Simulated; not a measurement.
# Li2− (doublet): correlated methods under varied settings at distance Li1–Li2 = 8.365 Å, part 2 of 2

Gaussian basis; the settings change from run to run. The steps go on from the part before.

## 6. CCSD(T) on ROHF/6-31++G**

File in.yaml:

```yaml
crystal:
  periodic: [false, false, false]
  atoms:
    - {symbol: Li, position_ang: [0.000000, 0.000000, 0.000000]}
    - {symbol: Li, position_ang: [0.000000, 0.000000, 8.365000]}
basis:
  gaussian: {orbitals: "6-31++G**"}
total_charge: -1
magnetization: {spin_polarized: false, initial_magnetization: 1}
hamiltonian: {pseudopotentials: {relativity: scalar}}
correlation: {method: ccsd_t, electrons: all}
output: {forces: true}
```

On the command line:

```
dft run in.yaml --threads 1 --pin off --events-out ev --progress --plain --max-ram 2393MiB
```

The program printed:

```text
Functional definition: HF
  name "HF"
  cite "Fock, Z. Phys. 61, 126 (1930) doi:10.1007/BF01340294"
  parent pbe
  exchange = exact_x
  correlation = 0
366 factors; integrals over basis functions are off by at most 2.5e-4 eV
mean field evaluation 1: about -404.0437 eV, gradient 6.5e-1 eV
mean field evaluation 2: about -404.0433 eV, gradient 6.4e-1 eV
mean field evaluation 4: about -404.0636 eV, gradient 1.8e-1 eV
mean field evaluation 8: about -404.0653 eV, gradient 2.4e-5 eV
mean field evaluation 16: about -404.3596 eV, gradient 5.3e-2 eV
mean field evaluation 32: about -404.0653 eV, gradient 4.0e-5 eV
mean field evaluation 64: about -403.9405 eV, gradient 4.5e-2 eV
mean field evaluation 96: about -400.6544 eV, gradient 2.1e0 eV
mean field evaluation 128: about -401.6555 eV, gradient 1.9e0 eV
mean field evaluation 160: about -401.1439 eV, gradient 2.5e0 eV
mean field evaluation 192: about -401.8665 eV, gradient 7.7e-2 eV
mean field evaluation 224: about -399.9084 eV, gradient 3.0e-1 eV
mean field evaluation 256: about -403.9405 eV, gradient 3.3e-4 eV
mean field -404.35973767 eV, -14.8599462747 hartree, gradient 9.5e-6 eV, S^2 0.750000; 10 other end points of the search recorded, 0 dependent functions left out
mean field evaluation 288: about -404.4466 eV, gradient 2.3e-1 eV
mean field evaluation 320: about -404.4800 eV, gradient 4.7e-3 eV
mean field evaluation 352: about -404.3620 eV, gradient 4.1e-1 eV
mean field evaluation 384: about -404.4799 eV, gradient 2.4e-2 eV
mean field evaluation 416: about -404.4802 eV, gradient 6.2e-2 eV
mean field evaluation 448: about -404.1261 eV, gradient 1.5e0 eV
mean field evaluation 480: about -404.0993 eV, gradient 1.4e-1 eV
mean field evaluation 512: about -404.4158 eV, gradient 6.9e-2 eV
mean field evaluation 544: about -404.2536 eV, gradient 1.1e-2 eV
determinant -404.35973767 eV, -14.8599462747 hartree, with singles and doubles -405.14152923 eV, -14.8886765842 hartree
determinant -404.06533001 eV, -14.8491269925 hartree, with singles and doubles -405.17457519 eV, -14.8898910010 hartree
determinant -403.94048991 eV, -14.8445392036 hartree, with singles and doubles -405.02176241 eV, -14.8842752350 hartree
determinant -402.52441552 eV, -14.7924994295 hartree, with singles and doubles -403.25302996 eV, -14.8192755162 hartree
determinant -402.45262547 eV, -14.7898611938 hartree, with singles and doubles -403.30574436 eV, -14.8212127348 hartree
determinant -401.86712256 eV, -14.7683443586 hartree, with singles and doubles -402.28739567 eV, -14.7837891107 hartree
determinant -404.35973767 eV, -14.8599462747 hartree, with singles and doubles -405.12034900 eV, -14.8878982252 hartree
determinant -404.06533001 eV, -14.8491269925 hartree, with singles and doubles -405.11909936 eV, -14.8878523019 hartree
determinant -404.35973767 eV, -14.8599462747 hartree, with singles and doubles -405.12413994 eV, -14.8880375398 hartree
determinant -404.06533001 eV, -14.8491269925 hartree, with singles and doubles -405.11452653 eV, -14.8876842535 hartree
determinant -403.94048991 eV, -14.8445392036 hartree, with singles and doubles -405.00320074 eV, -14.8835931063 hartree
determinant -404.31716493 eV, -14.8583817553 hartree, with singles and doubles -405.11585403 eV, -14.8877330382 hartree
determinant -404.31716493 eV, -14.8583817553 hartree, with singles and doubles -405.12405020 eV, -14.8880342417 hartree
unrestricted determinant -404.47999990 eV, -14.8643658299 hartree, S^2 1.3211
reference -404.06533001 eV, -14.8491269925 hartree; 4, 3 occupied and 34, 35 virtual orbitals, 366 factors
second order -0.62361305 eV of doubles, -0.08617044 eV of singles
cycle   1  -0.75519287 eV  change   -2.2e-1 eV  update   1.1e-1
cycle   2  -0.87571055 eV  change   -1.2e-1 eV  update   6.4e-2
cycle   3  -1.04150631 eV  change   -1.7e-1 eV  update   4.0e-2
cycle   4  -1.03567775 eV  change    5.8e-3 eV  update   1.2e-2
cycle   5  -1.05376967 eV  change   -1.8e-2 eV  update   6.5e-3
cycle   6  -1.05041291 eV  change    3.4e-3 eV  update   3.9e-3
cycle   7  -1.04527886 eV  change    5.1e-3 eV  update   2.3e-3
cycle   8  -1.05248840 eV  change   -7.2e-3 eV  update   1.6e-3
cycle   9  -1.04886635 eV  change    3.6e-3 eV  update   1.1e-3
cycle  10  -1.04899235 eV  change   -1.3e-4 eV  update   4.7e-4
cycle  11  -1.04916864 eV  change   -1.8e-4 eV  update   2.9e-4
cycle  12  -1.04919661 eV  change   -2.8e-5 eV  update   1.6e-4
cycle  13  -1.04918948 eV  change    7.1e-6 eV  update   1.0e-4
cycle  14  -1.04920310 eV  change   -1.4e-5 eV  update   6.1e-5
cycle  15  -1.04920215 eV  change    9.5e-7 eV  update   3.6e-5
cycle  16  -1.04919285 eV  change    9.3e-6 eV  update   1.9e-5
cycle  17  -1.04919258 eV  change    2.7e-7 eV  update   1.1e-5
cycle  18  -1.04919875 eV  change   -6.2e-6 eV  update   7.1e-6
cycle  19  -1.04919653 eV  change    2.2e-6 eV  update   3.8e-6
cycle  20  -1.04919452 eV  change    2.0e-6 eV  update   1.7e-6
cycle  21  -1.04919408 eV  change    4.4e-7 eV  update   1.1e-6
cycle  22  -1.04919410 eV  change   -1.8e-8 eV  update   6.9e-7
cycle  23  -1.04919436 eV  change   -2.6e-7 eV  update   3.2e-7
cycle  24  -1.04919446 eV  change   -9.8e-8 eV  update   1.9e-7
perturbative correction -0.03143549 eV, -0.0011552328 hartree
WARN: these amplitudes may be one of several solutions (largest doubles amplitude 0.16, level shift 1.74 eV)
the calculation of the forces begins
Total energy: -405.14595996 eV, -14.8888394106 hartree
Relativity: scalar
Atom 0 at     0.000000     0.000000     0.000000 Å, force    -0.000000     0.000000     0.038804 eV/Å
Atom 1 at     0.000000     0.000000     8.365000 Å, force     0.000000    -0.000000    -0.038804 eV/Å
Dipole moment:    -0.000000     0.000000    -0.000000 e Å
```

Wall time 6.5 s (1 thread of Arm Neoverse V1, shared host).

From the report: correlation -1.0806 eV; T1 0.044; largest double amplitude 0.16. The report flags that the cluster equations may have other roots.

## 7. FCI/STO-3G

File in.yaml:

```yaml
crystal:
  periodic: [false, false, false]
  atoms:
    - {symbol: Li, position_ang: [0.000000, 0.000000, 0.000000]}
    - {symbol: Li, position_ang: [0.000000, 0.000000, 8.365000]}
basis:
  gaussian: {orbitals: STO-3G, point_charges: [{charge: -0.50, position_ang: [3.467, 0.972, -0.210]}]}
total_charge: -1
magnetization: {spin_polarized: false, initial_magnetization: 1}
correlation: {method: fci, electrons: outside_noble_gas}
scf: {lower_state_search: full}
output: {forces: true}
```

Launched as before.

The program printed:

```text
Functional definition: HF
  name "HF"
  cite "Fock, Z. Phys. 61, 126 (1930) doi:10.1007/BF01340294"
  parent pbe
  exchange = exact_x
  correlation = 0
130 factors; integrals over basis functions are off by at most 1.8e-7 eV
mean field evaluation 1: about -394.6421 eV, gradient 8.2e-1 eV
mean field evaluation 2: about -394.6431 eV, gradient 8.3e-1 eV
mean field evaluation 4: about -394.6729 eV, gradient 5.9e-1 eV
mean field evaluation 8: about -394.6977 eV, gradient 1.3e-2 eV
mean field evaluation 16: about -394.6903 eV, gradient 2.7e-1 eV
mean field -394.69736459 eV, -14.5048606132 hartree, gradient 6.0e-6 eV, S^2 0.750000; 3 other end points of the search recorded, 0 dependent functions left out
mean field evaluation 32: about -394.6955 eV, gradient 1.7e-1 eV
mean field evaluation 64: about -394.7976 eV, gradient 3.0e-1 eV
2 core orbitals not correlated: weight in the atoms' cores, before any rotation towards them, 1.000 or more for the frozen orbitals, at most 0.000 for the correlated occupied ones
reference -394.69736459 eV, -14.5048606132 hartree; 2, 1 occupied and 6, 7 virtual orbitals, 130 factors
state -395.79243172 eV, -14.5451035881 hartree
the calculation of the forces begins
Total energy: -395.79243172 eV, -14.5451035881 hartree
Atom 0 at     0.000000     0.000000     0.000000 Å, force     0.094603     0.026523    -0.019395 eV/Å
Atom 1 at     0.000000     0.000000     8.365000 Å, force    -0.022303    -0.006253     0.068827 eV/Å
Dipole moment:     0.364194     0.102105    -4.076848 e Å
```

Wall time 0.12 s (1 thread of Arm Neoverse V1, shared host).

From the report: 224 determinants.

## 8. HF/pcseg-2

File in.yaml:

```yaml
crystal:
  periodic: [false, false, false]
  atoms:
    - {symbol: Li, position_ang: [0.000000, 0.000000, 0.000000]}
    - {symbol: Li, position_ang: [0.000000, 0.000000, 8.365000]}
basis:
  gaussian: {orbitals: pcseg-2}
total_charge: -1
magnetization: {spin_polarized: false, initial_magnetization: 1}
hamiltonian: {xc: hf}
accuracy: high
output: {forces: true, orbitals: {seedname: orbitals}}
```

Launched as before.

The program printed:

```text
Functional definition: HF
  name "HF"
  cite "Fock, Z. Phys. 61, 126 (1930) doi:10.1007/BF01340294"
  parent pbe
  exchange = exact_x
  correlation = 0
537 factors; integrals over basis functions are off by at most 2.8e-9 eV
mean field evaluation 1: about -403.9680 eV, gradient 6.2e-1 eV
mean field evaluation 2: about -403.9669 eV, gradient 6.1e-1 eV
mean field evaluation 4: about -403.9813 eV, gradient 1.5e-3 eV
mean field evaluation 8: about -403.9813 eV, gradient 2.5e-2 eV
mean field evaluation 16: about -403.9814 eV, gradient 6.0e-6 eV
mean field evaluation 32: about -404.1666 eV, gradient 5.6e-6 eV
mean field evaluation 64: about -404.0612 eV, gradient 1.5e0 eV
mean field evaluation 96: about -403.9348 eV, gradient 4.9e-1 eV
mean field -404.16657370 eV, -14.8528476294 hartree, gradient 1.8e-8 eV, S^2 0.750000; 5 other end points of the search recorded, 0 dependent functions left out
the calculation of the forces begins
reference -404.16657370 eV, -14.8528476294 hartree; 4, 3 occupied and 26, 27 virtual orbitals, 537 factors
Total energy: -404.16657370 eV, -14.8528476294 hartree
Atom 0 at     0.000000     0.000000     0.000000 Å, force     0.000000     0.000000     0.031547 eV/Å
Atom 1 at     0.000000     0.000000     8.365000 Å, force    -0.000000    -0.000000    -0.031547 eV/Å
Dipole moment:     0.000000     0.000000     3.523176 e Å
```

Run time: 0.3 s. Hardware: 1 thread of Arm Neoverse V1, shared host.

## 9. CCSD/def2-SVP

File in.yaml:

```yaml
crystal:
  periodic: [false, false, false]
  atoms:
    - {symbol: Li, position_ang: [0.000000, 0.000000, 0.000000]}
    - {symbol: Li, position_ang: [0.000000, 0.000000, 8.365000]}
basis:
  gaussian: {orbitals: def2-SVP}
total_charge: -1
magnetization: {spin_polarized: true, initial_magnetization: 1}
hamiltonian: {xc: {name: PBE0}}
correlation: {method: ccsd, electrons: all}
output: {forces: true}
```

Same command.

The program printed:

```text
Functional definition: PBE0
  name "PBE0"
  cite "Adamo & Barone, J. Chem. Phys. 110, 6158 (1999) doi:10.1063/1.478522"
  cite "Perdew, Burke & Ernzerhof, Phys. Rev. Lett. 77, 3865 (1996) doi:10.1103/PhysRevLett.77.3865"
  parent pbe
  parameter a = 0.25
  parameter kappa = 0.804
  parameter beta = 0.06672455060314922
  exchange = (1 - a)*pbe_x(kappa = kappa, mu = beta*pi^2/3) + a*exact_x
  correlation = pbe_c(beta = beta)
259 factors; integrals over basis functions are off by at most 1.8e-4 eV
mean field evaluation 1: about -406.7054 eV, gradient 2.4e-1 eV
mean field evaluation 2: about -406.7057 eV, gradient 2.4e-1 eV
mean field evaluation 4: about -406.7111 eV, gradient 6.2e-2 eV
mean field evaluation 8: about -406.7118 eV, gradient 6.1e-3 eV
mean field evaluation 16: about -406.7118 eV, gradient 1.8e-5 eV
mean field evaluation 32: about -406.6329 eV, gradient 2.9e-1 eV
mean field -406.71183383 eV, -14.9463842141 hartree, gradient 2.5e-6 eV, S^2 0.761054; 9 other end points of the search recorded, 0 dependent functions left out
reference -403.71244210 eV, -14.8361586010 hartree; 4, 3 occupied and 14, 15 virtual orbitals, 259 factors
second order -0.61768480 eV of doubles, -0.08081290 eV of singles
cycle   1  -0.71589489 eV  change   -2.0e-1 eV  update   7.5e-2
cycle   2  -0.88324512 eV  change   -1.7e-1 eV  update   4.0e-2
cycle   3  -0.90153164 eV  change   -1.8e-2 eV  update   1.6e-2
cycle   4  -0.92140326 eV  change   -2.0e-2 eV  update   5.5e-3
cycle   5  -0.91609413 eV  change    5.3e-3 eV  update   3.4e-3
cycle   6  -0.91793643 eV  change   -1.8e-3 eV  update   1.4e-3
cycle   7  -0.91922799 eV  change   -1.3e-3 eV  update   5.2e-4
cycle   8  -0.91808002 eV  change    1.1e-3 eV  update   2.8e-4
cycle   9  -0.91872375 eV  change   -6.4e-4 eV  update   1.5e-4
cycle  10  -0.91862884 eV  change    9.5e-5 eV  update   4.7e-5
cycle  11  -0.91865233 eV  change   -2.3e-5 eV  update   2.0e-5
cycle  12  -0.91865125 eV  change    1.1e-6 eV  update   1.0e-5
cycle  13  -0.91865413 eV  change   -2.9e-6 eV  update   5.0e-6
cycle  14  -0.91865319 eV  change    9.5e-7 eV  update   2.4e-6
cycle  15  -0.91865326 eV  change   -7.1e-8 eV  update   1.3e-6
cycle  16  -0.91865325 eV  change    1.2e-8 eV  update   7.2e-7
cycle  17  -0.91865311 eV  change    1.4e-7 eV  update   3.6e-7
cycle  18  -0.91865315 eV  change   -4.3e-8 eV  update   1.0e-7
cycle  19  -0.91865312 eV  change    3.0e-8 eV  update   8.8e-8
WARN: these amplitudes may be one of several solutions (largest doubles amplitude 0.13, level shift 2.92 eV)
the calculation of the forces begins
Total energy: -404.63109522 eV, -14.8699184805 hartree
Atom 0 at     0.000000     0.000000     0.000000 Å, force    -0.000000    -0.000000     0.039941 eV/Å
Atom 1 at     0.000000     0.000000     8.365000 Å, force     0.000000     0.000000    -0.039941 eV/Å
Dipole moment:    -0.000000     0.000000     0.000000 e Å
```

Wall time 2 s (1 thread of Arm Neoverse V1, shared host).

From the report: ⟨S²⟩ of the determinant 0.761 (pure doublet: 0.75); correlation -0.9187 eV; T1 0.016; largest double amplitude 0.13. The orbitals are Kohn-Sham ones, so correlation energy and T1 don't compare with those on Hartree-Fock orbitals. The report flags that the cluster equations may have other roots.

## 10. The runs in one table

 † marks a result that the program doubts.

```
                                               level         correlated  functions  energy (eV)    time
              CCSDT(Q)/cc-pVDZ (on B3LYP orbitals) †                all         28    -405.0239    11 s
                    CCSD/STO-3G (on PBE0 orbitals) †  outside noble gas         10    -396.4590   1.4 s
                             CCSDT(Q) on UHF/6-31G †  outside noble gas         18    -404.7107   2.6 s
BCCD(T) on ROHF/x2c-TZVPPall (beside a point charge)                all         38    -410.9283   2.3 s
        CCSD(T) on ROHF/6-31++G** (relativity set) †                all         38    -405.1460   6.5 s
                  FCI/STO-3G (beside a point charge)  outside noble gas         10    -395.7924  0.12 s
                                          HF/pcseg-2                            30    -404.1666   0.3 s
                  CCSD/def2-SVP (on PBE0 orbitals) †                all         18    -404.6311     2 s
```

## 11. What came out

This closing draws on all 2 parts.

| quantity | value |
| --- | --- |
| runs | 8 |
| quickest | FCI/STO-3G (beside a point charge), 0.12 s |
| slowest | CCSDT(Q)/cc-pVDZ (on B3LYP orbitals) †, 11 s |

In words: Total energies in different bases, with other cores or another treatment of relativity can't be set against each other. CCSDT(Q)/cc-pVDZ (on B3LYP orbitals) † took 88 times as long as FCI/STO-3G (beside a point charge); the jobs differ in more than the method.
